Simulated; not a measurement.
# CHAl (triplet): from Hartree-Fock to the top rungs, cc-pVDZ, part 2 of 2

Gaussian basis; cc-pVDZ, core rule «outside noble gas», up to 6 orbitals frozen. Earlier steps stand in the parts before.

### Step 12. CASSCF and MRCISD+Q, 8 electrons in 9 orbitals

Input file in.yaml:

```yaml
crystal:
  periodic: [false, false, false]
  atoms:
    - {symbol: Al, position_ang: [0.000000, 0.000000, 0.105100]}
    - {symbol: C, position_ang: [0.000000, 0.000000, -1.811100]}
    - {symbol: H, position_ang: [0.000000, 0.000000, 1.706000]}
basis:
  gaussian: {orbitals: cc-pVDZ}
magnetization: {spin_polarized: false, initial_magnetization: 2}
correlation: {method: fic_mrcisd_q, electrons: outside_noble_gas, active_space: {window: {electrons: 8, orbitals: 9}, shells: [{species: Al, l: s, shell: 3}, {species: Al, l: p, shell: 3}, {species: C, l: s, shell: 2}, {species: C, l: p, shell: 2}, {species: H, l: s, shell: 1}]}}
```

On the command line:

```console
$ dft run in.yaml --threads 1 --pin off --events-out ev --progress --plain --max-ram 3968MiB --backend cpu
```

Output, cut to the lines that bear on the results:

```text
Functional definition: HF
  name "HF"
  cite "Fock, Z. Phys. 61, 126 (1930) doi:10.1007/BF01340294"
  parent pbe
[...]
662 factors; integrals over basis functions are off by at most 2.1e-7 eV
[...]
mean field -7623.79848878 eV, -280.1694268666 hartree, gradient 2.3e-6 eV, S^2 2.000000; 5 other end points of the search recorded, 0 dependent functions left out
reference -7623.79848878 eV, -280.1694268666 hartree; 11, 9 occupied and 26, 28 virtual orbitals, 662 factors
state -7626.12112191 eV, -280.2547820597 hartree
contracted CI cycle   1: correlation 0.00000000 eV, 0.0000000000 hartree, residual 1.24e1 eV
contracted CI cycle   2: correlation -2.54995008 eV, -0.0937089370 hartree, residual 2.61e0 eV
contracted CI cycle   3: correlation -2.66151257 eV, -0.0978087830 hartree, residual 6.16e-1 eV
contracted CI cycle   4: correlation -2.66830467 eV, -0.0980583881 hartree, residual 1.62e-1 eV
contracted CI cycle   5: correlation -2.66875975 eV, -0.0980751119 hartree, residual 3.97e-2 eV
contracted CI cycle   6: correlation -2.66878733 eV, -0.0980761254 hartree, residual 1.04e-2 eV
contracted CI cycle   7: correlation -2.66878934 eV, -0.0980761991 hartree, residual 3.15e-3 eV
contracted CI cycle   8: correlation -2.66878951 eV, -0.0980762054 hartree, residual 8.79e-4 eV
state -7626.12112191 eV, -280.2547820597 hartree; corrected -7628.93746367 eV, -280.3582807102 hartree
Total energy: -7628.93746367 eV, -280.3582807102 hartree
Checks for a lower state left out: starts, orbital_swaps
```

Wall time 4 s (1 thread of AMD EPYC 7R13, shared host); peak memory 0.36 GiB.

From the report: 3,880 determinants; active occupations 1.98, 1.97, 1.91, 0.98, 0.98, 0.08, 0.04, 0.04, 0.02.

### Step 13. CASSCF and NEVPT2, 8 electrons in 9 orbitals

Input file in.yaml:

```yaml
crystal:
  periodic: [false, false, false]
  atoms:
    - {symbol: Al, position_ang: [0.000000, 0.000000, 0.105100]}
    - {symbol: C, position_ang: [0.000000, 0.000000, -1.811100]}
    - {symbol: H, position_ang: [0.000000, 0.000000, 1.706000]}
basis:
  gaussian: {orbitals: cc-pVDZ}
magnetization: {spin_polarized: false, initial_magnetization: 2}
correlation: {method: sc_nevpt2, electrons: outside_noble_gas, active_space: {window: {electrons: 8, orbitals: 9}, shells: [{species: Al, l: s, shell: 3}, {species: Al, l: p, shell: 3}, {species: C, l: s, shell: 2}, {species: C, l: p, shell: 2}, {species: H, l: s, shell: 1}]}}
```

Launched as before.

Output:

```text
Functional definition: HF
  name "HF"
  cite "Fock, Z. Phys. 61, 126 (1930) doi:10.1007/BF01340294"
  parent pbe
  exchange = exact_x
  correlation = 0
662 factors; integrals over basis functions are off by at most 2.1e-7 eV
mean field evaluation 1: about -7623.0906 eV, gradient 1.2e1 eV
mean field evaluation 2: about -7623.0921 eV, gradient 1.2e1 eV
mean field evaluation 4: about -7623.7492 eV, gradient 3.4e0 eV
mean field evaluation 8: about -7623.7985 eV, gradient 8.3e-5 eV
mean field evaluation 16: about -7623.6713 eV, gradient 2.2e0 eV
mean field evaluation 32: about -7622.8161 eV, gradient 2.4e-1 eV
mean field -7623.79848878 eV, -280.1694268666 hartree, gradient 2.3e-6 eV, S^2 2.000000; 5 other end points of the search recorded, 0 dependent functions left out
reference -7623.79848878 eV, -280.1694268666 hartree; 11, 9 occupied and 26, 28 virtual orbitals, 662 factors
state -7626.12112191 eV, -280.2547820597 hartree
state -7626.12112191 eV, -280.2547820597 hartree; corrected -7628.26610297 eV, -280.3336086595 hartree
Total energy: -7628.26610297 eV, -280.3336086595 hartree
Checks for a lower state left out: starts, orbital_swaps
```

Wall time 2.6 s (1 thread of AMD EPYC 7R13, shared host).

From the report: 3,880 determinants; active occupations 1.98, 1.97, 1.91, 0.98, 0.98, 0.08, 0.04, 0.04, 0.02.

### Step 14. Full CI

Input file in.yaml:

```yaml
crystal:
  periodic: [false, false, false]
  atoms:
    - {symbol: Al, position_ang: [0.000000, 0.000000, 0.105100]}
    - {symbol: C, position_ang: [0.000000, 0.000000, -1.811100]}
    - {symbol: H, position_ang: [0.000000, 0.000000, 1.706000]}
basis:
  gaussian: {orbitals: cc-pVDZ}
magnetization: {spin_polarized: false, initial_magnetization: 2}
correlation: {method: fci, electrons: outside_noble_gas}
```

On the command line:

```console
$ dft run in.yaml --threads 2 --pin off --events-out ev --progress --plain --max-ram 47616MiB --backend cuda --devices 0, --max-vram 37GiB
```

Output, cut to the lines that bear on the results:

```text
Functional definition: HF
  name "HF"
  cite "Fock, Z. Phys. 61, 126 (1930) doi:10.1007/BF01340294"
  parent pbe
[...]
662 factors; integrals over basis functions are off by at most 2.1e-7 eV
[...]
mean field -7623.79848878 eV, -280.1694268666 hartree, gradient 2.3e-6 eV, S^2 2.000000; 5 other end points of the search recorded, 0 dependent functions left out
[...]
6 core orbitals not correlated: weight in the atoms' cores, before any rotation towards them, 1.000 or more for the frozen orbitals, at most 0.000 for the correlated occupied ones
reference -7623.79848878 eV, -280.1694268666 hartree; 5, 3 occupied and 26, 28 virtual orbitals, 662 factors
state -7628.94364252 eV, -280.3585077790 hartree
Total energy: -7628.94364252 eV, -280.3585077790 hartree
```

Wall time 76 s (1 × H100 (card shared with other runs) with 2 threads of AMD EPYC 7R13, shared host); peak host memory 0.83 GiB.

From the report: 247,510,956 determinants, symmetry A2.

### Step 15. Natural occupations

Natural occupations of the FCI state about the gap (report; correlated orbitals 1 to 10): 1.952, 1.942, 1.873, 0.969, 0.969, 0.099, 0.048, 0.048, 0.017, 0.011. The count of effectively unpaired electrons, Σ n²(2 − n)², is 2.13; a single determinant of this spin has 2.

### Step 16. All levels against the top one

The yardstick is full CI for this spin, exact in this basis with these frozen cores. Rows without a time come out of other runs: HF, MP2 and CCSD of CCSD(T), CCSDT of CCSDT(Q), CASSCF and MRCISD of the multireference runs.

Differences are taken before rounding.

```
          method  energy from the lowest RHF (kcal/mol)  from FCI (kcal/mol)        time
             RHF                                   0.00              +118.65            
             UHF                                  -1.97              +116.68            
            RMP2                                 -93.16               +25.49            
            UMP2                                 -92.76               +25.89            
            CISD                                -105.32               +13.33      0.99 s
           RCCSD                                -111.73                +6.92            
           UCCSD                                -111.78                +6.87            
        RCCSD(T)                                -116.89                +1.76       1.6 s
        UCCSD(T)                                -116.90                +1.76       4.2 s
         BCCD(T)                                -116.69                +1.96       1.8 s
          RCCSDT                                -118.11                +0.54            
          UCCSDT                                -118.13                +0.52            
          CISDTQ                                -118.10                +0.55  23 s (GPU)
       RCCSDT(Q)                                -118.61                +0.04         7 s
       UCCSDT(Q)                                -118.72                -0.07        10 s
         RCCSDTQ                                -118.63                +0.02  32 s (GPU)
         UCCSDTQ                                -118.64                +0.01  47 s (GPU)
  CASSCF valence                                 -53.56               +65.09            
  NEVPT2 valence                                -103.03               +15.62       2.6 s
  MRCISD valence                                -115.11                +3.55            
MRCISD+Q valence                                -118.51                +0.14         4 s
             FCI                                -118.65                    0  76 s (GPU)
```

Some runs used a GPU and others CPU threads alone; cost is compared among the CPU runs only.

Among the levels timed on like hardware, those that no quicker one beats, quickest first: CISD (0.99 s, +13.33 kcal/mol); RCCSD(T) (1.6 s, +1.76 kcal/mol); MRCISD+Q valence (4 s, +0.14 kcal/mol); RCCSDT(Q) (7 s, +0.04 kcal/mol).

With the free atoms at the same levels and basis (separate runs), the atomisation energy is 4.815 eV at FCI, 4.758 eV at RCCSD(T), 4.756 eV at UCCSD(T), 3.200 eV at RHF.

### Step 17. Results

This closing draws on all 2 parts.

| quantity | value |
| --- | --- |
| FCI below the RHF energy | -5.1452 eV |
| RMP2 from FCI | +25.49 kcal/mol |
| UMP2 from FCI | +25.89 kcal/mol |
| RCCSD from FCI | +6.92 kcal/mol |
| RCCSD(T) from FCI | +1.76 kcal/mol |
| UCCSD(T) from FCI | +1.76 kcal/mol |
| RCCSDT(Q) from FCI | +0.04 kcal/mol |
| UCCSDT(Q) from FCI | -0.07 kcal/mol |
| NEVPT2 valence from FCI | +15.62 kcal/mol |
| MRCISD+Q valence from FCI | +0.14 kcal/mol |
| levels within 1 kcal/mol (43 meV) | RCCSDT, UCCSDT, CISDTQ, RCCSDT(Q), UCCSDT(Q), RCCSDTQ, UCCSDTQ, MRCISD+Q valence |
| T1 diagnostic | 0.035 |
| effectively unpaired electrons | 2.13 |

**Reading.** RCCSD(T) lands +1.76 kcal/mol from the yardstick (1.5 % of the correlation energy). One determinant dominates. Of the multireference levels listed MRCISD+Q valence comes nearest in total energy (+0.14 kcal/mol), which doesn't show that its space is the better one. These misses are within one basis, not against nature; the frozen cores of restricted and unrestricted runs differ, which can shift their rows.

For cost: RCCSDT(Q) gets within 0.04 kcal/mol in 7 s; the quickest level in the cost chart, CISD, takes 0.99 s and misses by 13.33 kcal/mol.
